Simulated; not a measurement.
# SiH2O (singlet): one geometry, many settings at a displaced geometry (v1), part 2 of 2

Gaussian basis; the settings change from run to run. Earlier steps stand in the parts before.

## Step 7: CCSDT(Q)/B on RHF/cc-pVDZ

Input file in.yaml:

```yaml
crystal:
  periodic: [false, false, false]
  atoms:
    - {symbol: Si, position_ang: [0.000475, -0.113484, 0.611727]}
    - {symbol: O, position_ang: [-0.000358, 0.151028, -1.032932]}
    - {symbol: H, position_ang: [0.047606, 1.414825, 0.932470]}
    - {symbol: H, position_ang: [-0.055171, -0.649996, -1.581677]}
basis:
  gaussian: {orbitals: cc-pVDZ}
magnetization: {spin_polarized: false}
correlation: {method: ccsdt_q_b, electrons: valence}
scf: {omitted_lower_state_checks: [cluster_reference]}
```

Run with:

```console
> dft run in.yaml --threads 1 --pin off --events-out ev --progress --plain --max-ram 2393MiB
```

The log of the run:

```text
Functional definition: HF
  name "HF"
  cite "Fock, Z. Phys. 61, 126 (1930) doi:10.1007/BF01340294"
  parent pbe
  exchange = exact_x
  correlation = 0
these checks for a lower state are left out or cut short: cluster_reference
768 factors; integrals over basis functions are off by at most 1.8e-7 eV
mean field evaluation 1: about -9928.6134 eV, gradient 3.1e1 eV
mean field evaluation 2: about -9928.6167 eV, gradient 3.1e1 eV
mean field evaluation 4: about -9930.6087 eV, gradient 1.9e0 eV
mean field evaluation 8: about -9930.6261 eV, gradient 8.0e-2 eV
mean field -9930.62615933 eV, -364.9437801352 hartree, gradient 2.0e-6 eV, S^2 0.000000; 0 other end points of the search recorded, 0 dependent functions left out; unrestricted orbitals would lower it
6 core orbitals not correlated: weight in the atoms' cores, before any rotation towards them, 1.000 or more for the frozen orbitals, at most 0.000 for the correlated occupied ones
reference -9930.62615933 eV, -364.9437801352 hartree; 6, 6 occupied and 30, 30 virtual orbitals, 768 factors
second order -7.50119346 eV of doubles, -0.00000000 eV of singles
cycle   1  -7.79169144 eV  change   -2.9e-1 eV  update   9.6e-2
cycle   2  -8.15060379 eV  change   -3.6e-1 eV  update   4.8e-2
cycle   3  -8.38605172 eV  change   -2.4e-1 eV  update   2.9e-2
cycle   4  -8.36898943 eV  change    1.7e-2 eV  update   8.7e-3
cycle   5  -8.36140600 eV  change    7.6e-3 eV  update   4.9e-3
cycle   6  -8.36541073 eV  change   -4.0e-3 eV  update   1.9e-3
cycle   7  -8.36568244 eV  change   -2.7e-4 eV  update   7.3e-4
cycle   8  -8.36530424 eV  change    3.8e-4 eV  update   3.5e-4
cycle   9  -8.36523731 eV  change    6.7e-5 eV  update   1.5e-4
cycle  10  -8.36541378 eV  change   -1.8e-4 eV  update   6.7e-5
cycle  11  -8.36531874 eV  change    9.5e-5 eV  update   3.1e-5
cycle  12  -8.36533424 eV  change   -1.5e-5 eV  update   1.4e-5
cycle  13  -8.36533771 eV  change   -3.5e-6 eV  update   6.1e-6
cycle  14  -8.36533937 eV  change   -1.7e-6 eV  update   2.8e-6
cycle  15  -8.36534177 eV  change   -2.4e-6 eV  update   1.3e-6
cycle  16  -8.36534231 eV  change   -5.4e-7 eV  update   6.1e-7
perturbative correction -0.02123019 eV, -0.0007801953 hartree
Total energy: -9939.01273183 eV, -365.2519809901 hartree
Checks for a lower state left out: cluster_reference
```

It took 12 s on 1 thread of Arm Neoverse V1, shared host; peak memory 0.27 GiB.

From the report: correlation -8.3866 eV; T1 0.019; largest double amplitude 0.09.

## Step 8: CISD/def2-TZVP

Edit in.yaml of step 7 so:

```diff
@@ -8,5 +8,4 @@
 basis:
-  gaussian: {orbitals: cc-pVDZ}
-magnetization: {spin_polarized: false}
-correlation: {method: ccsdt_q_b, electrons: valence}
-scf: {omitted_lower_state_checks: [cluster_reference]}
+  gaussian: {orbitals: def2-TZVP}
+correlation: {active_space: {ras: {orbitals: [6, 0, 68], electrons: 12, max_holes: 2, max_particles: 2}, fixed_orbitals: true}}
+accuracy: high
```

Launched as before.

The log of the run:

```text
Functional definition: HF
  name "HF"
  cite "Fock, Z. Phys. 61, 126 (1930) doi:10.1007/BF01340294"
  parent pbe
  exchange = exact_x
  correlation = 0
1327 factors; integrals over basis functions are off by at most 3.8e-9 eV
mean field evaluation 1: about -9929.5108 eV, gradient 3.5e1 eV
mean field evaluation 2: about -9929.5179 eV, gradient 3.5e1 eV
mean field evaluation 4: about -9931.8799 eV, gradient 2.2e0 eV
mean field evaluation 8: about -9931.9046 eV, gradient 1.3e-4 eV
mean field -9931.90457326 eV, -364.9907609805 hartree, gradient 1.3e-8 eV, S^2 0.000000; 0 other end points of the search recorded, 0 dependent functions left out
reference -9931.90457326 eV, -364.9907609805 hartree; 12, 12 occupied and 68, 68 virtual orbitals, 1327 factors
state -9940.89764613 eV, -365.3212503130 hartree
Total energy: -9940.89764613 eV, -365.3212503130 hartree
```

It took 10 s on 1 thread of Arm Neoverse V1, shared host; peak memory 0.38 GiB.

From the report: 235,621 determinants.

## Step 9: CCSDT(Q) on RHF/6-31G*

Edit in.yaml of step 8 so:

```diff
@@ -8,4 +8,5 @@
 basis:
-  gaussian: {orbitals: def2-TZVP}
-correlation: {active_space: {ras: {orbitals: [6, 0, 68], electrons: 12, max_holes: 2, max_particles: 2}, fixed_orbitals: true}}
-accuracy: high
+  gaussian: {orbitals: "6-31G*"}
+magnetization: {spin_polarized: false}
+correlation: {method: ccsdt_q, electrons: outside_noble_gas}
+output: {forces: true}
```

Same command.

The log of the run:

```text
Functional definition: HF
  name "HF"
  cite "Fock, Z. Phys. 61, 126 (1930) doi:10.1007/BF01340294"
  parent pbe
  exchange = exact_x
  correlation = 0
647 factors; integrals over basis functions are off by at most 2.0e-7 eV
mean field evaluation 1: about -9927.9881 eV, gradient 3.2e1 eV
mean field evaluation 2: about -9927.9951 eV, gradient 3.2e1 eV
mean field evaluation 4: about -9929.9649 eV, gradient 1.9e0 eV
mean field evaluation 8: about -9929.9822 eV, gradient 8.5e-2 eV
mean field evaluation 16: about -9929.9719 eV, gradient 3.4e-1 eV
mean field -9929.98229803 eV, -364.9201186690 hartree, gradient 4.3e-6 eV, S^2 0.000000; 0 other end points of the search recorded, 0 dependent functions left out
6 core orbitals not correlated: weight in the atoms' cores, before any rotation towards them, 1.000 or more for the frozen orbitals, at most 0.000 for the correlated occupied ones
reference -9929.98229803 eV, -364.9201186690 hartree; 6, 6 occupied and 26, 26 virtual orbitals, 647 factors
second order -6.92530565 eV of doubles, -0.00000000 eV of singles
cycle   1  -7.17167825 eV  change   -2.5e-1 eV  update   9.3e-2
cycle   2  -7.49022576 eV  change   -3.2e-1 eV  update   4.6e-2
cycle   3  -7.70725043 eV  change   -2.2e-1 eV  update   2.7e-2
cycle   4  -7.69637803 eV  change    1.1e-2 eV  update   8.0e-3
cycle   5  -7.68831877 eV  change    8.1e-3 eV  update   4.5e-3
cycle   6  -7.69172030 eV  change   -3.4e-3 eV  update   1.7e-3
cycle   7  -7.69185380 eV  change   -1.3e-4 eV  update   6.6e-4
cycle   8  -7.69143298 eV  change    4.2e-4 eV  update   3.3e-4
cycle   9  -7.69140051 eV  change    3.2e-5 eV  update   1.3e-4
cycle  10  -7.69155534 eV  change   -1.5e-4 eV  update   5.6e-5
cycle  11  -7.69147858 eV  change    7.7e-5 eV  update   2.6e-5
cycle  12  -7.69149193 eV  change   -1.3e-5 eV  update   1.2e-5
cycle  13  -7.69149427 eV  change   -2.3e-6 eV  update   5.2e-6
cycle  14  -7.69149408 eV  change    1.9e-7 eV  update   2.3e-6
cycle  15  -7.69149616 eV  change   -2.1e-6 eV  update   1.1e-6
cycle  16  -7.69149679 eV  change   -6.3e-7 eV  update   5.0e-7
perturbative correction -0.02313330 eV, -0.0008501331 hartree
the calculation of the forces begins
Total energy: -9937.69692812 eV, -365.2036260955 hartree
Atom 0 at     0.000475    -0.113484     0.611727 Å, force     0.000338     0.445012     0.438554 eV/Å
Atom 1 at    -0.000358     0.151028    -1.032932 Å, force    -0.041817     0.116490    -0.547114 eV/Å
Atom 2 at     0.047606     1.414825     0.932470 Å, force     0.008974    -0.446917     0.057807 eV/Å
Atom 3 at    -0.055171    -0.649996    -1.581677 Å, force     0.032505    -0.114584     0.050753 eV/Å
Dipole moment:    -0.017346    -0.271649    -0.131647 e Å
```

Run time: 57 s. Hardware: 1 thread of Arm Neoverse V1, shared host; peak memory 0.41 GiB.

From the report: correlation -7.7146 eV; T1 0.018; largest double amplitude 0.09.

## Step 10: CCSDT(Q)/def2-SVP

Edit in.yaml of step 9 so:

```diff
@@ -8,4 +8,5 @@
 basis:
-  gaussian: {orbitals: "6-31G*"}
+  gaussian: {orbitals: def2-SVP}
 magnetization: {spin_polarized: false}
+hamiltonian: {xc: {name: B3LYP}}
 correlation: {method: ccsdt_q, electrons: outside_noble_gas}
```

The command is unchanged.

The log of the run:

```text
Functional definition: B3LYP
  name "B3LYP"
  cite "Stephens, Devlin, Chabalowski & Frisch, J. Phys. Chem. 98, 11623 (1994) doi:10.1021/j100096a001"
  cite "Becke, Phys. Rev. A 38, 3098 (1988) doi:10.1103/PhysRevA.38.3098"
  cite "Lee, Yang & Parr, Phys. Rev. B 37, 785 (1988) doi:10.1103/PhysRevB.37.785"
  cite "Vosko, Wilk & Nusair, Can. J. Phys. 58, 1200 (1980) doi:10.1139/p80-159"
  parameter a0 = 0.2
  parameter ax = 0.72
  parameter ac = 0.81
  exchange = (1 - a0 - ax)*slater_x + ax*b88_x + a0*exact_x
  correlation = (1 - ac)*vwn_rpa_c + ac*lyp_c
694 factors; integrals over basis functions are off by at most 1.9e-7 eV
mean field evaluation 1: about -9948.5255 eV, gradient 5.0e1 eV
mean field evaluation 2: about -9948.5248 eV, gradient 5.0e1 eV
mean field evaluation 4: about -9952.8526 eV, gradient 7.7e0 eV
mean field evaluation 8: about -9953.0628 eV, gradient 3.1e-1 eV
mean field evaluation 16: about -9953.0631 eV, gradient 1.3e-5 eV
mean field -9953.06309849 eV, -365.7683224411 hartree, gradient 2.8e-6 eV, S^2 0.000000; 0 other end points of the search recorded, 0 dependent functions left out
6 core orbitals not correlated: weight in the atoms' cores, before any rotation towards them, 1.000 or more for the frozen orbitals, at most 0.000 for the correlated occupied ones
reference -9926.03165948 eV, -364.7749353799 hartree; 6, 6 occupied and 30, 30 virtual orbitals, 694 factors
second order -7.83497506 eV of doubles, -0.24490034 eV of singles
cycle   1  -8.01101958 eV  change    6.1e-2 eV  update   1.0e-1
cycle   2  -8.36916738 eV  change   -3.6e-1 eV  update   6.9e-2
cycle   3  -8.63210328 eV  change   -2.6e-1 eV  update   2.0e-2
cycle   4  -8.61875633 eV  change    1.3e-2 eV  update   7.4e-3
cycle   5  -8.61009007 eV  change    8.7e-3 eV  update   4.0e-3
cycle   6  -8.61135682 eV  change   -1.3e-3 eV  update   1.8e-3
cycle   7  -8.61232056 eV  change   -9.6e-4 eV  update   6.9e-4
cycle   8  -8.61224210 eV  change    7.8e-5 eV  update   3.5e-4
cycle   9  -8.61195790 eV  change    2.8e-4 eV  update   1.4e-4
cycle  10  -8.61208718 eV  change   -1.3e-4 eV  update   6.0e-5
cycle  11  -8.61203460 eV  change    5.3e-5 eV  update   2.8e-5
cycle  12  -8.61203105 eV  change    3.6e-6 eV  update   1.2e-5
cycle  13  -8.61203672 eV  change   -5.7e-6 eV  update   5.2e-6
cycle  14  -8.61203596 eV  change    7.6e-7 eV  update   1.9e-6
cycle  15  -8.61203567 eV  change    2.9e-7 eV  update   9.9e-7
perturbative correction -0.02629691 eV, -0.0009663937 hartree
the calculation of the forces begins
Total energy: -9934.66999206 eV, -365.0923882472 hartree
Atom 0 at     0.000475    -0.113484     0.611727 Å, force     0.005541     0.608016     0.438307 eV/Å
Atom 1 at    -0.000358     0.151028    -1.032932 Å, force    -0.063159    -0.236066    -0.783154 eV/Å
Atom 2 at     0.047606     1.414825     0.932470 Å, force     0.004661    -0.572982     0.075402 eV/Å
Atom 3 at    -0.055171    -0.649996    -1.581677 Å, force     0.052958     0.201032     0.269445 eV/Å
Dipole moment:    -0.017475    -0.286502    -0.145726 e Å
```

Wall time 1.9 min (1 thread of Arm Neoverse V1, shared host); peak memory 0.8 GiB.

From the report: correlation -8.6383 eV; T1 0.011; largest double amplitude 0.09. The orbitals are Kohn-Sham ones, so correlation energy and T1 don't compare with those on Hartree-Fock orbitals.

## Step 11: The runs in one table

| level | correlated | functions | energy (eV) | time |
| --- | --- | --- | --- | --- |
| HF/STO-3G |  | 16 | -9811.1455 | 0.06 s |
| MP2 on RHF/STO-3G | outside noble gas | 16 | -9813.1966 | 0.18 s |
| MP2 on UHF/def2-mTZVP (relativity set) | outside noble gas | 52 | -9955.2138 | 1.2 s |
| CISD/def2-SVP | outside noble gas | 42 | -9933.8314 | 1.4 s |
| CCSDT(Q)/cc-pVDZ (on B3LYP orbitals) | outside noble gas | 42 | -9938.9562 | 13 s |
| CCSDT(Q)/B on RHF/cc-pVDZ | valence | 42 | -9939.0127 | 12 s |
| CISD/def2-TZVP | outside noble gas | 80 | -9940.8976 | 10 s |
| CCSDT(Q) on RHF/6-31G* | outside noble gas | 38 | -9937.6969 | 57 s |
| CCSDT(Q)/def2-SVP (on B3LYP orbitals) | outside noble gas | 42 | -9934.6700 | 1.9 min |

## Step 12: Summary of results

What follows sums up all 2 parts.

| quantity | value |
| --- | --- |
| runs | 9 |
| quickest | HF/STO-3G, 0.06 s |
| slowest | CCSDT(Q)/def2-SVP (on B3LYP orbitals), 1.9 min |

In words: Total energies in different bases, with other cores or another treatment of relativity can't be set against each other. CCSDT(Q)/def2-SVP (on B3LYP orbitals) took 1867 times as long as HF/STO-3G; the jobs differ in more than the method.
